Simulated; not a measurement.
# H3S+ (singlet): one geometry, many settings

Aim: run H3S+ (singlet) at one geometry under a spread of methods and options, and see what each costs and gives.

The runs use an electronic-structure code, Gaussian basis; the settings change from run to run.

12 further runs of the same task are left out: 6 that didn't finish, 6 set aside as unsound or not needed.

### Step 1. The system

The geometry is a PBE0/def2-TZVP stationary point (not a proven minimum).

4 atoms, charge 1, spin multiplicity 1.

Atoms are counted from 1 here; the program's logs count them from 0.

Bond lengths: S1–H2 1.357 Å, S1–H3 1.357 Å, S1–H4 1.357 Å. Angles: H2–S1–H3 94.1°, H2–S1–H4 94.1°, H3–S1–H4 94.1°.

### Step 2. CISDT/STO-3G

in.yaml

```yaml
crystal:
  periodic: [false, false, false]
  atoms:
    - {symbol: S, position_ang: [0.000369, 0.000007, -0.062458]}
    - {symbol: H, position_ang: [1.143423, 0.012160, 0.669098]}
    - {symbol: H, position_ang: [-0.588179, 0.987461, 0.658956]}
    - {symbol: H, position_ang: [-0.566998, -0.999827, 0.658874]}
basis:
  gaussian: {orbitals: STO-3G}
total_charge: 1
correlation: {active_space: {ras: {orbitals: [4, 0, 3], electrons: 8, max_holes: 3, max_particles: 3}, fixed_orbitals: true}}
scf: {lower_state_search: full}
```

Command:

```console
$ dft run in.yaml --threads 1 --pin off --events-out ev --progress --plain --max-ram 2393MiB
```

Log:

```text
Functional definition: HF
  name "HF"
  cite "Fock, Z. Phys. 61, 126 (1930) doi:10.1007/BF01340294"
  parent pbe
  exchange = exact_x
  correlation = 0
131 factors; integrals over basis functions are off by at most 1.5e-5 eV
mean field evaluation 1: about -10739.0824 eV, gradient 8.5e0 eV
mean field evaluation 2: about -10739.0955 eV, gradient 8.5e0 eV
mean field evaluation 4: about -10739.4122 eV, gradient 2.2e-1 eV
mean field evaluation 8: about -10739.4123 eV, gradient 3.6e-6 eV
mean field -10739.41229224 eV, -394.6661223046 hartree, gradient 3.6e-6 eV, S^2 0.000000; 0 other end points of the search recorded, 0 dependent functions left out
reference -10739.41229224 eV, -394.6661223046 hartree; 9, 9 occupied and 3, 3 virtual orbitals, 131 factors
state -10741.07301541 eV, -394.7271527554 hartree
Total energy: -10741.07301541 eV, -394.7271527554 hartree
```

Run time: 0.31 s. Hardware: 1 thread of Intel Xeon at 2.50GHz, shared host.

From the report: 329 determinants.

### Step 3. CCSD/def2-SVPD

in.yaml

```yaml
crystal:
  periodic: [false, false, false]
  atoms:
    - {symbol: S, position_ang: [0.000369, 0.000007, -0.062458]}
    - {symbol: H, position_ang: [1.143423, 0.012160, 0.669098]}
    - {symbol: H, position_ang: [-0.588179, 0.987461, 0.658956]}
    - {symbol: H, position_ang: [-0.566998, -0.999827, 0.658874]}
basis:
  gaussian: {orbitals: def2-SVPD, fitting: {mean_field: def2-universal-jkfit}}
total_charge: 1
magnetization: {spin_polarized: true, initial_magnetization: 0}
hamiltonian: {xc: {name: B3LYP}}
correlation: {method: ccsd, electrons: valence}
scf: {lower_state_search: light}
```

Launched as before.

Log (excerpt; [...] marks lines left out):

```text
Functional definition: B3LYP
  name "B3LYP"
  cite "Stephens, Devlin, Chabalowski & Frisch, J. Phys. Chem. 98, 11623 (1994) doi:10.1021/j100096a001"
  cite "Becke, Phys. Rev. A 38, 3098 (1988) doi:10.1103/PhysRevA.38.3098"
  cite "Lee, Yang & Parr, Phys. Rev. B 37, 785 (1988) doi:10.1103/PhysRevB.37.785"
  cite "Vosko, Wilk & Nusair, Can. J. Phys. 58, 1200 (1980) doi:10.1139/p80-159"
[...]
182 factors; integrals over basis functions are off by at most 3.6e-1 eV
[...]
mean field -10872.79404113 eV, -399.5678111671 hartree, gradient 1.4e-6 eV, S^2 0.000000; 0 other end points of the search recorded, 0 dependent functions left out
5 core orbitals not correlated: weight in the atoms' cores, before any rotation towards them, 1.000 or more for the frozen orbitals, at most 0.000 for the correlated occupied ones
reference -10853.13195596 eV, -398.8452428644 hartree; 4, 4 occupied and 42, 42 virtual orbitals, 182 factors
second order -4.28186915 eV of doubles, -0.10993234 eV of singles
cycle   1  -4.84866922 eV  change   -4.6e-1 eV  update   4.5e-2
[...]
cycle   8  -5.01074230 eV  change    3.3e-6 eV  update   4.7e-6
Total energy: -10858.14269826 eV, -399.0293842476 hartree
```

It took 3.4 s on 1 thread of Intel Xeon at 2.50GHz, shared host.

From the report: ⟨S²⟩ of the determinant 0.000 (pure singlet: 0.00); correlation -5.0107 eV; T1 0.008; largest double amplitude 0.05. The orbitals are Kohn-Sham ones, so correlation energy and T1 don't compare with those on Hartree-Fock orbitals.

### Step 4. HF/6-31G

in.yaml, as its differences from that of step 3:

```diff
@@ -8,7 +8,7 @@
 basis:
-  gaussian: {orbitals: def2-SVPD, fitting: {mean_field: def2-universal-jkfit}}
+  gaussian: {orbitals: 6-31G}
 total_charge: 1
 magnetization: {spin_polarized: true, initial_magnetization: 0}
-hamiltonian: {xc: {name: B3LYP}}
-correlation: {method: ccsd, electrons: valence}
+hamiltonian: {xc: hf}
 scf: {lower_state_search: light}
+output: {forces: true, orbitals: {seedname: orbitals}}
```

The command is unchanged.

Log (excerpt; [...] marks lines left out):

```text
Functional definition: HF
  name "HF"
  cite "Fock, Z. Phys. 61, 126 (1930) doi:10.1007/BF01340294"
  parent pbe
[...]
236 factors; integrals over basis functions are off by at most 2.8e-4 eV
[...]
mean field -10853.96349921 eV, -398.8758015151 hartree, gradient 3.2e-5 eV, S^2 0.000000; 0 other end points of the search recorded, 0 dependent functions left out
[...]
reference -10853.96349921 eV, -398.8758015151 hartree; 9, 9 occupied and 10, 10 virtual orbitals, 236 factors
Total energy: -10853.96349921 eV, -398.8758015151 hartree
Atom 0 at     0.000369     0.000007    -0.062458 Å, force    -0.007201    -0.000127     1.219829 eV/Å
Atom 1 at     1.143423     0.012160     0.669098 Å, force     0.349636     0.003743    -0.404561 eV/Å
Atom 2 at    -0.588179     0.987461     0.658956 Å, force    -0.174423     0.298916    -0.407622 eV/Å
Atom 3 at    -0.566998    -0.999827     0.658874 Å, force    -0.168012    -0.302532    -0.407646 eV/Å
Dipole moment:    -0.003103    -0.000055     0.524617 e Å
```

It took 0.7 s on 1 thread of Intel Xeon at 2.50GHz, shared host.

From the report: ⟨S²⟩ of the determinant 0.000 (pure singlet: 0.00).

### Step 5. FCI/STO-3G

in.yaml, as its differences from that of step 4:

```diff
@@ -8,7 +8,5 @@
 basis:
-  gaussian: {orbitals: 6-31G}
+  gaussian: {orbitals: STO-3G}
 total_charge: 1
-magnetization: {spin_polarized: true, initial_magnetization: 0}
-hamiltonian: {xc: hf}
+correlation: {method: fci, electrons: outside_noble_gas}
 scf: {lower_state_search: light}
-output: {forces: true, orbitals: {seedname: orbitals}}
```

Launched as before.

Log:

```text
Functional definition: HF
  name "HF"
  cite "Fock, Z. Phys. 61, 126 (1930) doi:10.1007/BF01340294"
  parent pbe
  exchange = exact_x
  correlation = 0
183 factors; integrals over basis functions are off by at most 3.4e-8 eV
mean field evaluation 1: about -10739.0898 eV, gradient 8.5e0 eV
mean field evaluation 2: about -10739.0953 eV, gradient 8.5e0 eV
mean field evaluation 4: about -10739.4122 eV, gradient 2.2e-1 eV
mean field evaluation 8: about -10739.4123 eV, gradient 4.4e-6 eV
mean field -10739.41230723 eV, -394.6661228555 hartree, gradient 4.4e-6 eV, S^2 0.000000; 0 other end points of the search recorded, 0 dependent functions left out
5 core orbitals not correlated: weight in the atoms' cores, before any rotation towards them, 1.000 or more for the frozen orbitals, at most 0.000 for the correlated occupied ones
reference -10739.41230723 eV, -394.6661228555 hartree; 4, 4 occupied and 3, 3 virtual orbitals, 183 factors
state -10741.12180729 eV, -394.7289458241 hartree
Total energy: -10741.12180729 eV, -394.7289458241 hartree
```

Wall time 0.48 s (1 thread of Intel Xeon at 2.50GHz, shared host).

From the report: 625 determinants, symmetry A'.

### Step 6. CCSDT on UHF/6-31++G**

in.yaml, as its differences from that of step 5:

```diff
@@ -8,5 +8,6 @@
 basis:
-  gaussian: {orbitals: STO-3G}
+  gaussian: {orbitals: "6-31++G**", fitting: {mean_field: def2-universal-jkfit}}
 total_charge: 1
-correlation: {method: fci, electrons: outside_noble_gas}
-scf: {lower_state_search: light}
+magnetization: {spin_polarized: true, initial_magnetization: 0}
+correlation: {method: ccsdt, electrons: outside_noble_gas}
+output: {forces: true}
```

The command is unchanged.

Log (excerpt; [...] marks lines left out):

```text
Functional definition: HF
  name "HF"
  cite "Fock, Z. Phys. 61, 126 (1930) doi:10.1007/BF01340294"
  parent pbe
[...]
182 factors; integrals over basis functions are off by at most 3.2e-1 eV
[...]
mean field -10856.04615104 eV, -398.9523375585 hartree, gradient 8.8e-7 eV, S^2 0.000000; 0 other end points of the search recorded, 0 dependent functions left out
5 core orbitals not correlated: weight in the atoms' cores, before any rotation towards them, 1.000 or more for the frozen orbitals, at most 0.000 for the correlated occupied ones
reference -10856.04615104 eV, -398.9523375585 hartree; 4, 4 occupied and 32, 32 virtual orbitals, 182 factors
second order -3.82124131 eV of doubles, -0.00000000 eV of singles
cycle   1  -4.32594535 eV  change   -5.0e-1 eV  update   5.2e-2
[...]
cycle  11  -4.61994919 eV  change   -5.0e-7 eV  update   2.5e-7
[...]
Total energy: -10860.66610023 eV, -399.1221175596 hartree
Atom 0 at     0.000369     0.000007    -0.062458 Å, force    -0.004017    -0.000071     0.681537 eV/Å
Atom 1 at     1.143423     0.012160     0.669098 Å, force    -0.180987    -0.001920    -0.228264 eV/Å
Atom 2 at    -0.588179     0.987461     0.658956 Å, force     0.094185    -0.156902    -0.226643 eV/Å
Atom 3 at    -0.566998    -0.999827     0.658874 Å, force     0.090819     0.158893    -0.226630 eV/Å
Dipole moment:    -0.002109    -0.000037     0.356467 e Å
```

It took 58 s on 1 thread of Intel Xeon at 2.50GHz, shared host; peak memory 0.52 GiB.

From the report: ⟨S²⟩ of the determinant 0.000 (pure singlet: 0.00); correlation -4.6199 eV; T1 0.008; largest double amplitude 0.05.

### Step 7. All runs side by side

```tsv
level	correlated	functions	energy (eV)	time
CISDT/STO-3G	outside noble gas	12	-10741.0730	0.31 s
CCSD/def2-SVPD (on B3LYP orbitals)	valence	51	-10858.1427	3.4 s
HF/6-31G		19	-10853.9635	0.7 s
FCI/STO-3G	outside noble gas	12	-10741.1218	0.48 s
CCSDT on UHF/6-31++G**	outside noble gas	41	-10860.6661	58 s
```

### Step 8. Results

```
quantity                         value
    runs                             5
quickest          CISDT/STO-3G, 0.31 s
 slowest  CCSDT on UHF/6-31++G**, 58 s
```

Total energies in different bases, with other cores or another treatment of relativity can't be set against each other. CCSDT on UHF/6-31++G** took 186 times as long as CISDT/STO-3G; the jobs differ in more than the method.
